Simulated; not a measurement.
Problem. SnS2 (CdI2 type, P-3m1) is relaxed with the unnamed program at the r²SCAN level (PAW). What lattice parameters of the conventional cell result?

Solution. a = 3.674 Å, c = 6.273 Å.

Problem. Give the free coordinates with the occupied sites.

Solution. In one choice of origin and axes:

```
atom  site  symmetry       x       y       z
----  ----  --------  ------  ------  ------
Sn      1a      -3m.  0.0000  0.0000  0.0000
S       2d       3m.  0.3333  0.6667  0.2331
```

Problem. Is it a metal or does it have a gap at this level?

Solution. A gap of 1.89 eV, indirect.

Measured, for comparison: gap (eV) 2.18 [indirect; temperature not stated; as given in Joseph M. Gonzalez, Ivan I. Oleynik, Physical review. B. (2016), arXiv:1609.04381] against 1.89 (no spin–orbit coupling); a (Å) 3.646 [room temperature; as given in arXiv:1803.05430] against 3.674; c (Å) 5.893 [room temperature; as given in arXiv:1803.05430] against 6.273. The calculation is for a static lattice.

Symmetry was held in the r²SCAN relaxation. A crystal of weakly bound layers computed without a dispersion correction: the cell and the soft elastic constants depend strongly on that. Scalar-relativistic: spin–orbit coupling is off unless named, which matters more the heavier the elements.

Potentials: the later of the program's two PAW sets.
